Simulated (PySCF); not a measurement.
# Isomers of C3H7F: computed energies against enthalpies of formation

**Experimental background.**

From CRC Handbook of Chemistry and Physics, for the gas at 298.15 K: enthalpy of formation of `CC(C)F` -293.5 kJ/mol; enthalpy of formation of `CCCF` (1-fluoropropane) -285.9 kJ/mol.

The results are set against them at the end.

Differences of these values give the isomerisation enthalpies. Geometries: PBE0-D3(BJ)/def2-TZVP; runs in PySCF, gas phase, with a dispersion term only where the level names one. Total electronic energies (Eh):

| SMILES | PBE0-D3(BJ)/def2-TZVP |
| --- | --- |
| CC(C)F | -218.22948 |
| CCCF | -218.22244 |

Geometry of `CC(C)F` (Å):
```
atom  x, y, z in Å
C1    -1.2759   -0.0520   -0.1369
C2     0.1054    0.5532   -0.1281
C3     1.2017   -0.4386    0.1691
F4     0.1410    1.5503    0.8478
H5    -1.4858   -0.5318    0.8218
H6    -1.3542   -0.8045   -0.9248
H7    -2.0305    0.7153   -0.3163
H8     0.3017    1.0575   -1.0814
H9     1.0224   -0.9253    1.1305
H10    1.2377   -1.2071   -0.6063
H11    2.1712    0.0605    0.2058
```

Geometry of `CCCF` (Å):
```
atom  x, y, z in Å
C1    -1.2108   -0.0104    0.4732
C2    -0.0034   -0.5350   -0.2858
C3     1.1490    0.4343   -0.2264
F4     2.2382   -0.0624   -0.9219
H5    -0.9829    0.1385    1.5321
H6    -2.0464   -0.7091    0.4106
H7    -1.5502    0.9474    0.0695
H8     0.3212   -1.4939    0.1288
H9    -0.2600   -0.7120   -1.3346
H10    1.4680    0.6089    0.8068
H11    0.8804    1.3964   -0.6757
```

Zero-point and thermal terms are left out, so the computed numbers are electronic energies.

**Comparison with experiment**

Relative to `CC(C)F`, the lowest by measurement, in kJ/mol (measured: enthalpies at 298.15 K; computed: electronic energies):

```json
{"SMILES": "CC(C)F", "measured": "0.0", "PBE0-D3(BJ)/def2-TZVP": "0.0"}
{"SMILES": "CCCF", "measured": "7.6", "PBE0-D3(BJ)/def2-TZVP": "18.5"}
```

Measured values: -293.5 kJ/mol (298.15 K; CRC Handbook of Chemistry and Physics) for the first row; the others come from the same table. Unsigned miss: PBE0-D3(BJ)/def2-TZVP 10.9 kJ/mol. One conformer stands for `CCCF`, not necessarily the lowest, while the measurement averages over conformers. Where a level misses, the cause wasn't examined.

Cost: of two timed runs behind this (PBE0-D3(BJ)/def2-TZVP geometry optimisation; inputs of 11 atoms), the shorter took 21 s of wall time and the longer 89 s, on one thread of Arm Neoverse V1 or Intel Xeon 6975P-C. The hosts were shared with other jobs.
